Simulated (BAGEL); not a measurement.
**CHCl2F (SMILES FC(Cl)Cl) at HF/3-21G**

Wanted: a single-point energy of CHCl2F. 

The results are computed with BAGEL 1.2.2.

3 further runs of the same task are left out: 3 set aside as unsound or not needed.

**Measured values to compare with.**

NIST CCCBDB quotes, for the gas: dipole moment 1.29 D.

How close the calculation comes is told below.

### 1 The molecule

CHCl2F has 5 atoms, charge 0, and is taken as a singlet. As SMILES, `FC(Cl)Cl`. Geometry: relaxed at PBE0-D4/def2-TZVP.

Bond lengths: F1–C2 1.340 Å, C2–Cl3 1.759 Å, C2–Cl4 1.759 Å, C2–H5 1.088 Å. Angles: F1–C2–Cl3 109.4°, F1–C2–Cl4 109.4°, Cl3–C2–Cl4 111.6°, F1–C2–H5 109.7°, Cl3–C2–H5 108.4°, Cl4–C2–H5 108.4°.

### 2 A single-point energy at HF/3-21G

calc.json

```json
{ "bagel": [

{
  "title": "molecule",
  "basis": "3-21g",
  "df_basis": "qzvpp-jkfit",
  "angstrom": "true",
  "geometry": [
    { "atom": "F", "xyz": [      -0.590600,       0.132500,       1.230400 ] },
    { "atom": "C", "xyz": [       0.006400,       0.099400,       0.030700 ] },
    { "atom": "Cl", "xyz": [       1.459900,      -0.886800,       0.126900 ] },
    { "atom": "Cl", "xyz": [      -1.120400,      -0.525200,      -1.167100 ] },
    { "atom": "H", "xyz": [       0.294600,       1.106400,      -0.262500 ] }
  ]
},

{
  "title": "hf",
  "df": "false"
},

{
  "title": "print",
  "file": "orbitals.molden",
  "orbitals": "true"
}

]}
```

Launch:

```
$ BAGEL_NUM_THREADS=1 BAGEL calc.json > calc.out
```

The program printed:

```text
* using 1 threads per process

  ===============================================================
  ===============================================================

  *** Geometry ***

  { "atom" : "F", "xyz" : [     -1.116072,      0.250389,      2.325119 ] },
  { "atom" : "C", "xyz" : [      0.012094,      0.187839,      0.058015 ] },
  { "atom" : "Cl", "xyz" : [      2.758811,     -1.675809,      0.239806 ] },
  { "atom" : "Cl", "xyz" : [     -2.117249,     -0.992484,     -2.205499 ] },
  { "atom" : "H", "xyz" : [      0.556713,      2.090793,     -0.496053 ] },

  Number of auxiliary basis functions:      426

  Since a DF basis is specified, we compute 2- and 3-index integrals:
    o Being stored without compression. Storage requirement is 0.007 GB

  Number of basis functions:       46
  Number of electrons      :       50

    * METHOD: MOLECULE                             0.11

  *** RHF ***

  === Nuclear Repulsion ===
   211.9542605243

      * DIIS with orbital gradients will be used.

  === RHF iteration (3-21g) ===
      0      -1047.51329880          0.04045771           0.04
      1      -1051.37632220          0.02999277           0.04
      2      -1051.66655860          0.00625872           0.04
      3      -1051.68269323          0.00188378           0.04
      4      -1051.68456049          0.00069737           0.04
      5      -1051.68492921          0.00026485           0.04
      6      -1051.68497341          0.00005920           0.04
      7      -1051.68497649          0.00001749           0.04
      8      -1051.68497677          0.00000622           0.03
      9      -1051.68497679          0.00000229           0.03
     10      -1051.68497679          0.00000055           0.03
     11      -1051.68497679          0.00000022           0.03
     12      -1051.68497679          0.00000007           0.03
     13      -1051.68497679          0.00000002           0.03
     14      -1051.68497679          0.00000001           0.03
    * SCF iteration converged.

    * Permanent dipole moment:
           (   -0.228847,    -0.637379,     0.278225) a.u.

    * METHOD: HF                                   0.59

    * METHOD: PRINT                                0.00

  ===============================================================
```

Run time: 0.86 s. Hardware: 1 thread of Arm Neoverse V2, shared host; peak memory 0.25 GiB.

### 3 What came out

At HF/3-21G:

| quantity | value |
| --- | --- |
| total energy | -1051.68498 Eh |
| dipole moment | 1.86 D |
| HOMO energy | -12.78 eV |
| LUMO energy | 3.77 eV |
| HOMO–LUMO gap | 16.55 eV |

**Reading.** The measured dipole moment is 1.29 D (NIST CCCBDB); the computed value is 0.57 D (44 %) too high.
